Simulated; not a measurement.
# CH₅ (doublet): correlated methods under varied settings at distance H1–H2 along a hydrogen transfer = 0.693 Å

Aim: run CH₅ (doublet) at one geometry under a spread of methods and options, and see what each costs and gives.

The runs use an electronic-structure code, Gaussian basis; the settings change from run to run.

8 further runs of the same task are left out: 1 for a mislabelled method, 5 that didn't finish, 2 set aside as unsound or not needed.

### 1 The geometry

The geometry derives from fragments relaxed apart (PBE0/def2-TZVP) and kept rigid, so it is no stationary point. A hydrogen atom is moved between rigid fragments.

6 atoms, charge 0, spin multiplicity 2.

Atoms are counted from 1 here; the program's logs count them from 0.

Bond lengths: H1–H2 0.693 Å, C3–H4 1.080 Å, C3–H5 1.080 Å, C3–H6 1.080 Å. Angles: H4–C3–H5 120.0°, H4–C3–H6 120.0°, H5–C3–H6 120.0°.

### 2 CASCI(1,8)/6-31G

File in.yaml:

```yaml
crystal:
  periodic: [false, false, false]
  atoms:
    - {symbol: H, position_ang: [-1.863584, 0.000000, 0.000000]}
    - {symbol: H, position_ang: [-1.170584, 0.000000, 0.000000]}
    - {symbol: C, position_ang: [0.203416, 0.000000, 0.000000]}
    - {symbol: H, position_ang: [0.203416, -1.080023, 0.000000]}
    - {symbol: H, position_ang: [0.203416, 0.540011, 0.935327]}
    - {symbol: H, position_ang: [0.203416, 0.540012, -0.935327]}
basis:
  gaussian: {orbitals: 6-31G}
magnetization: {spin_polarized: false, initial_magnetization: 1}
correlation: {active_space: {window: {electrons: 1, orbitals: 8}, fixed_orbitals: true, states: [{multiplicity: 2, weights: [1, 0.5, 1]}]}}
scf: {lower_state_search: full}
```

Launch:

```bash
$ dft run in.yaml --threads 1 --pin off --events-out ev --progress --plain --max-ram 2393MiB
```

What it wrote:

```text
Functional definition: HF
  name "HF"
  cite "Fock, Z. Phys. 61, 126 (1930) doi:10.1007/BF01340294"
  parent pbe
  exchange = exact_x
  correlation = 0
440 factors; integrals over basis functions are off by at most 1.5e-7 eV
mean field evaluation 1: about -1104.3582 eV, gradient 1.4e1 eV
mean field evaluation 2: about -1104.3552 eV, gradient 1.4e1 eV
mean field evaluation 4: about -1105.0365 eV, gradient 1.7e0 eV
mean field evaluation 8: about -1105.0569 eV, gradient 7.1e-3 eV
mean field evaluation 16: about -1104.2288 eV, gradient 1.4e1 eV
mean field evaluation 32: about -1105.0612 eV, gradient 6.7e-4 eV
mean field -1105.05692075 eV, -40.6100928032 hartree, gradient 7.5e-6 eV, S^2 0.750000; 3 other end points of the search recorded, 0 dependent functions left out
reference -1105.05692075 eV, -40.6100928032 hartree; 6, 5 occupied and 13, 14 virtual orbitals, 440 factors
state -1105.05692075 eV, -40.6100928032 hartree
state -1097.52196921 eV, -40.3331884412 hartree
state -1095.71867071 eV, -40.2669184438 hartree
Total energy: -1099.81463043 eV, -40.4174421871 hartree
```

Run time: 0.12 s. Hardware: 1 thread of Arm Neoverse V1, shared host.

From the report: 6 determinants; active occupations (of the averaged states) 0.40, 0.40, 0.20, 0.00, 0.00, 0.00, 0.00, 0.00.

### 3 NEVPT4(SD)(5,5)/6-31G

in.yaml, as its differences from that of step 2:

```diff
@@ -10,5 +10,5 @@
 basis:
-  gaussian: {orbitals: 6-31G}
+  gaussian: {orbitals: 6-31G, point_charges: [{charge: -1.00, position_ang: [4.061, 0.315, -0.450]}]}
 magnetization: {spin_polarized: false, initial_magnetization: 1}
-correlation: {active_space: {window: {electrons: 1, orbitals: 8}, fixed_orbitals: true, states: [{multiplicity: 2, weights: [1, 0.5, 1]}]}}
-scf: {lower_state_search: full}
+correlation: {method: fic_nevpt4_sd, electrons: valence, active_space: {window: {electrons: 5, orbitals: 5}, states: [{multiplicity: 2, weights: [1, 1]}, {multiplicity: 4, weights: [1]}]}}
+accuracy: high
```

Same command.

What it wrote, shortened:

```text
Functional definition: HF
  name "HF"
  cite "Fock, Z. Phys. 61, 126 (1930) doi:10.1007/BF01340294"
  parent pbe
[...]
467 factors; integrals over basis functions are off by at most 3.6e-9 eV
[...]
mean field -1105.02172139 eV, -40.6087992506 hartree, gradient 2.9e-8 eV, S^2 0.750000; 0 other end points of the search recorded, 0 dependent functions left out
reference -1105.02172139 eV, -40.6087992506 hartree; 6, 5 occupied and 13, 14 virtual orbitals, 467 factors
state -1105.54644494 eV, -40.6280824852 hartree
state -1098.79417518 eV, -40.3799411486 hartree
state -1105.54644494 eV, -40.6280824852 hartree; corrected -1108.46452730 eV, -40.7353200342 hartree
state -1098.79417518 eV, -40.3799411486 hartree; corrected -1101.79545236 eV, -40.4902360506 hartree
state -1093.77206252 eV, -40.1953819123 hartree
state -1093.77206252 eV, -40.1953819123 hartree; corrected -1096.66998593 eV, -40.3018786333 hartree
Total energy: -1102.30998853 eV, -40.5091449060 hartree
```

Wall time 0.93 s (1 thread of Arm Neoverse V1, shared host).

From the report: 100 determinants; active occupations (of the averaged states) 1.96, 1.67, 0.68, 0.65, 0.04.

### 4 CCSD(T) on UHF/6-31G*

File in.yaml:

```yaml
crystal:
  periodic: [false, false, false]
  atoms:
    - {symbol: H, position_ang: [-1.863584, 0.000000, 0.000000]}
    - {symbol: H, position_ang: [-1.170584, 0.000000, 0.000000]}
    - {symbol: C, position_ang: [0.203416, 0.000000, 0.000000]}
    - {symbol: H, position_ang: [0.203416, -1.080023, 0.000000]}
    - {symbol: H, position_ang: [0.203416, 0.540011, 0.935327]}
    - {symbol: H, position_ang: [0.203416, 0.540012, -0.935327]}
basis:
  gaussian: {orbitals: "6-31G*"}
magnetization: {spin_polarized: true, initial_magnetization: 1}
correlation: {method: ccsd_t, electrons: all}
scf: {lower_state_search: off}
```

Launched as before.

What it wrote, shortened:

```text
Functional definition: HF
  name "HF"
  cite "Fock, Z. Phys. 61, 126 (1930) doi:10.1007/BF01340294"
  parent pbe
[...]
302 factors; integrals over basis functions are off by at most 9.5e-4 eV
[...]
mean field -1105.58141172 eV, -40.6293674906 hartree, gradient 2.9e-6 eV, S^2 0.773714; 0 other end points of the search recorded, 0 dependent functions left out
reference -1105.58141172 eV, -40.6293674906 hartree; 6, 5 occupied and 19, 20 virtual orbitals, 302 factors
second order -3.78554611 eV of doubles, -0.00000000 eV of singles
cycle   1  -4.26195010 eV  change   -4.8e-1 eV  update   5.0e-2
[...]
cycle   9  -4.48405864 eV  change    4.7e-6 eV  update   1.0e-5
perturbative correction -0.07778158 eV, -0.0028584202 hartree
Total energy: -1110.14325193 eV, -40.7970120264 hartree
Checks for a lower state left out: stability, starts, cluster_reference, orbital_swaps, neighbouring_geometries, increment
```

Run time: 0.39 s. Hardware: 1 thread of Arm Neoverse V1, shared host.

From the report: ⟨S²⟩ of the determinant 0.774 (pure doublet: 0.75); correlation -4.5618 eV; T1 0.011; largest double amplitude 0.05.

### 5 The runs in one table

| level | correlated | functions | energy (eV) | time |
| --- | --- | --- | --- | --- |
| CASCI(1,8)/6-31G (mean of several states) |  | 19 | -1099.8146 | 0.12 s |
| NEVPT4(SD)(5,5)/6-31G (mean of several states, beside a point charge) | valence | 19 | -1102.3100 | 0.93 s |
| CCSD(T) on UHF/6-31G* | all | 25 | -1110.1433 | 0.39 s |

### 6 What came out

| quantity | value |
| --- | --- |
| runs | 3 |
| quickest | CASCI(1,8)/6-31G (mean of several states), 0.12 s |
| slowest | NEVPT4(SD)(5,5)/6-31G (mean of several states, beside a point charge), 0.93 s |

**Reading.** Total energies in different bases, with other cores or another treatment of relativity can't be set against each other. NEVPT4(SD)(5,5)/6-31G (mean of several states, beside a point charge) took 8 times as long as CASCI(1,8)/6-31G (mean of several states); the jobs differ in more than the method.
